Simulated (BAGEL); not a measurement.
# O3 (ozone): a first try and a second

Wanted: the energy of O3 (ozone), CASCI(10 orbitals)/def2-SV(P) (DKH2, density fitting with svp-jkfit).

The results are computed with BAGEL 1.2.2.

2 further runs of the same task are left out: 2 set aside as unsound or not needed.

**What is known from experiment.**

Q: Where does the antisymmetric stretch lie?
A: Infrared absorption in solid neon puts ν₃ at 1039 cm⁻¹ at 6.3 K [2] and at 1040.0 cm⁻¹ at 6.5 K [3]. Ozone formed when fragments of H₂O were deposited on a substrate at 10 K absorbs at 1040 cm⁻¹ [1]. These values agree within 1 cm⁻¹, although the surroundings differ.

Q: And the symmetric stretch?
A: A weak band at 1107 cm⁻¹, seen in neon at 6.3 K after laser vaporization of amorphous Mg₂SiO₄, is assigned to ν₁; the ν₁ + ν₃ combination was not seen [2].

Q: Can these bands be compared with harmonic frequencies?
A: Not directly. They are anharmonic fundamentals, and the harmonic values lie higher, by some 50 cm⁻¹ for ν₃ and 30 cm⁻¹ for ν₁.

Q: What are the rotational constants?
A: For gaseous ¹⁷O₃, high-resolution infrared spectra give A = 3.2955, B = 0.4154 and C = 0.3682 cm⁻¹ [4]. For ¹⁶O₃ the same paper quotes 3.5000, 0.4413 and 0.3909 cm⁻¹ from earlier work [4]. Both sets belong to the (001) state, with one quantum in ν₃, and so describe neither the ground state nor the equilibrium geometry. The heavier isotope accounts for the smaller constants of ¹⁷O₃.

Q: Where is the strong ultraviolet absorption?
A: The Hartley band was found at 257 nm in ozone ice, made at 22 K by irradiating a 1:1 mixture of solid O₂ and N₂ with 1 keV electrons [5]. This is a value for a molecular solid, not for the free molecule.

Sources

[1] "Water Formation through a Quantum Tunneling Surface Reaction, OH + H2, at 10 K" (2012, arXiv:1202.1035)
[2] "Cold condensation of dust in the ISM" (2015, arXiv:1502.00388)
[3] "Separate silicate and carbonaceous solids formed from mixed atomic and molecular species diffusing in neon ice" (2020, arXiv:2002.10728)
[4] "High Resolution Infrared Spectroscopy in Support of Ozone Atmospheric Monitoring and Validation of the Potential Energy Function" (2022, doi:10.3390/molecules27030911)
[5] "Vacuum ultraviolet photoabsorption spectroscopy of space-related ices: 1 keV electron irradiation of nitrogen- and oxygen-rich ices" (2020, arXiv:2008.01783)

This is context; the session makes no direct comparison.

### Step 1. The structure to begin with

The species is O3 (3 atoms), meant as a singlet with charge 0. SMILES: `O=[O+][O-]`. The coordinates come from a PBE0-D4/def2-TZVP relaxation.

Bond lengths: O1–O2 1.238 Å, O2–O3 1.238 Å. Angles: O1–O2–O3 118.4°.

### Step 2. Try one

job.json

```json
{ "bagel" : [

{
  "title" : "molecule",
  "basis" : "def2-sv_p_.json",
  "df_basis" : "svp-jkfit",
  "angstrom" : false,
  "dkh" : true,
  "geometry" : [
    { "atom" : "O", "xyz" : [     1.60381056,    -1.01270423,     0.77384285 ] },
    { "atom" : "O", "xyz" : [    -0.43255831,    -0.60017702,    -0.30122234 ] },
    { "atom" : "O", "xyz" : [    -1.17125225,     1.61288125,    -0.47262050 ] }
  ]
},

{ "title" : "hf" },

{ "title" : "fci", "nstate" : 1, "ncore" : 9, "norb" : 10, "maxiter" : 2 }

]}
```

The basis set def2-SV(P) is read from a file made from the Basis Set Exchange's data (not shown).

Started as:

```console
$ BAGEL_NUM_THREADS=1 BAGEL job.json > job.out
```

The log of the run:

```text
* using 1 threads per process

  ===============================================================
  ===============================================================

  *** Geometry ***

  { "atom" : "O", "xyz" : [      1.603811,     -1.012704,      0.773843 ] },
  { "atom" : "O", "xyz" : [     -0.432558,     -0.600177,     -0.301222 ] },
  { "atom" : "O", "xyz" : [     -1.171252,      1.612881,     -0.472620 ] },

  Number of auxiliary basis functions:      231

  Since a DF basis is specified, we compute 2- and 3-index integrals:
    o Being stored without compression. Storage requirement is 0.003 GB

  Number of basis functions:       42
  Number of electrons      :       24

    * METHOD: MOLECULE                             0.09

  *** RHF ***

  === Nuclear Repulsion ===
    70.6416483513

      * DIIS with orbital gradients will be used.

  === RHF iteration (def2-sv_p_.json) ===
      0       -224.08040796          0.03641132           0.01
      1       -224.11845855          0.03041154           0.01
      2       -224.21388947          0.00277902           0.01
      3       -224.21566264          0.00069118           0.01
      4       -224.21589879          0.00025282           0.02
      5       -224.21593366          0.00011492           0.01
      6       -224.21593958          0.00003522           0.01
      7       -224.21594013          0.00001006           0.01
      8       -224.21594017          0.00000403           0.01
      9       -224.21594017          0.00000168           0.01
     10       -224.21594018          0.00000044           0.01
     11       -224.21594018          0.00000021           0.01
     12       -224.21594018          0.00000012           0.01
     13       -224.21594018          0.00000003           0.01
     14       -224.21594018          0.00000002           0.01
     15       -224.21594018          0.00000001           0.01
    * SCF iteration converged.

    * Permanent dipole moment:
           (    0.175631,     0.243653,     0.122301) a.u.

    * METHOD: HF                                   0.18

  ---------------------------
        FCI calculation
  ---------------------------

  Performs exactly the same way as Knowles & Handy 1984 CPL

  o alpha-beta strings
      length:           240
  o size of the space
      determinant space:  14400
      spin-adapted space: 4950

  o single displacement lists (alpha)
      length:          2880
  o single displacement lists (beta)
      length:          2880
 Constructing space of all determinants that can formed by removing 1 electron from 3 alpha and 3 beta electrons.

 Space is made up of 4 determinants.
  o forming links

     guess   0:   closed 111.......           open ..........

  === FCI iteration ===

      0  0      -224.21594018     2.65e-03      0.01
      1  0      -224.29415877     1.12e-03      0.02

     * ci vector, state   0, <S^2> = -0.0000
       222.......    -0.9611857149
       22.2......     0.2269383311

    * METHOD: FCI                                  0.04

  ===============================================================
```

Run time: 0.55 s. Hardware: 1 thread of Intel Xeon Platinum 8488C (Sapphire Rapids), shared host; peak memory 0.14 GiB.

### Step 3. Diagnosis

No converged result was reached.

What is wrong: the iteration cap is too low for convergence. To mend it: iteration cap at its default in place of 2.

### Step 4. Second attempt

job.json

```json
{ "bagel" : [

{
  "title" : "molecule",
  "basis" : "def2-sv_p_.json",
  "df_basis" : "svp-jkfit",
  "angstrom" : "false",
  "dkh" : "true",
  "geometry" : [
    { "atom" : "O", "xyz" : [  1.60381056, -1.01270423,  0.77384285 ] },
    { "atom" : "O", "xyz" : [ -0.43255831, -0.60017702, -0.30122234 ] },
    { "atom" : "O", "xyz" : [ -1.17125225,  1.61288125, -0.47262050 ] }
  ]
},
{
  "title" : "hf",
  "charge" : 0
},
{
  "title" : "fci",
  "nstate" : 1,
  "charge" : 0,
  "ncore" : 9,
  "norb" : 10
}

]}
```

The basis set def2-SV(P) is read from a file made from the Basis Set Exchange's data (not shown).

Started as:

```console
$ BAGEL_NUM_THREADS=1 BAGEL job.json > job.out
```

The log of the run:

```text
* using 1 threads per process

  ===============================================================
  ===============================================================

  *** Geometry ***

  { "atom" : "O", "xyz" : [      1.603811,     -1.012704,      0.773843 ] },
  { "atom" : "O", "xyz" : [     -0.432558,     -0.600177,     -0.301222 ] },
  { "atom" : "O", "xyz" : [     -1.171252,      1.612881,     -0.472620 ] },

  Number of auxiliary basis functions:      231

  Since a DF basis is specified, we compute 2- and 3-index integrals:
    o Being stored without compression. Storage requirement is 0.003 GB

  Number of basis functions:       42
  Number of electrons      :       24

    * METHOD: MOLECULE                             0.04

  *** RHF ***

  === Nuclear Repulsion ===
    70.6416483513

      * DIIS with orbital gradients will be used.

  === RHF iteration (def2-sv_p_.json) ===
      0       -224.08040796          0.03641132           0.01
      1       -224.11845855          0.03041154           0.01
      2       -224.21388947          0.00277902           0.01
[... 12 lines of this table left out ...]
     15       -224.21594018          0.00000001           0.01
    * SCF iteration converged.

    * Permanent dipole moment:
           (    0.175631,     0.243653,     0.122301) a.u.

    * METHOD: HF                                   0.12

  ---------------------------
        FCI calculation
  ---------------------------

  Performs exactly the same way as Knowles & Handy 1984 CPL

  o alpha-beta strings
      length:           240
  o size of the space
      determinant space:  14400
      spin-adapted space: 4950

  o single displacement lists (alpha)
      length:          2880
  o single displacement lists (beta)
      length:          2880
 Constructing space of all determinants that can formed by removing 1 electron from 3 alpha and 3 beta electrons.

 Space is made up of 4 determinants.
  o forming links

     guess   0:   closed 111.......           open ..........

  === FCI iteration ===

      0  0      -224.21594018     2.65e-03      0.01
      1  0      -224.29415877     1.12e-03      0.01
      2  0      -224.30329176     4.48e-04      0.01
[... 14 lines of this table left out ...]
     17  0 *    -224.30480053     3.95e-11      0.01

     * ci vector, state   0, <S^2> = -0.0000
       222.......     0.9449904439
       22.2......    -0.2807595355

    * METHOD: FCI                                  0.19

  ===============================================================
```

Wall time 0.56 s (1 thread of Intel Xeon Platinum 8488C (Sapphire Rapids), shared host); peak memory 0.14 GiB.

### Step 5. Results

At CASCI(10 orbitals)/def2-SV(P) (DKH2, density fitting with svp-jkfit):

```
    quantity          value
total energy  -224.30480 Eh
```
